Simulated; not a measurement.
In the unnamed program at the PBEsol level (PAW), MgSiN₂ in the orthorhombic phase (Pna2_1; N on 4a, N on 4a, Si on 4a, Mg on 4a) relaxes to a = 5.276 Å, b = 6.472 Å, c = 4.994 Å. Si has 4 nearest neighbours from 1.74 Å (tetrahedral); Mg has 4 nearest neighbours from 2.07 Å (tetrahedral). Its formation energy from the elements is -1.27 eV/atom, with no fitted shifts.

It is gapped at this level: 4.04 eV (indirect). HSE06 on the same cell gives 5.49 eV. The electron mass is 0.35 mₑ (isotropic).

An equation-of-state fit gives a bulk modulus of 177 GPa. The elastic constants imply a Debye temperature near 865 K. Born charges are N -2.56 to -2.53, Si +3.11, Mg +1.98 e. Without the LO–TO term the highest mode at Γ lies at 946 cm⁻¹.

Measured, for comparison: gap (eV) 5.60 [soft X-ray absorption and emission; room temperature; as given in Dangqi Fang, Journal of Applied Physics (2021), arXiv:2108.07545] against 4.04; HSE06 5.49. The calculation is for a static lattice.

The PBEsol relaxation kept the symmetry of its start; of distortions, only those at the zone centre were tested. The references are the lowest solids computed at this level, not always the standard phases (solids in place of the gases).

Potentials: the later of the program's two PAW sets.
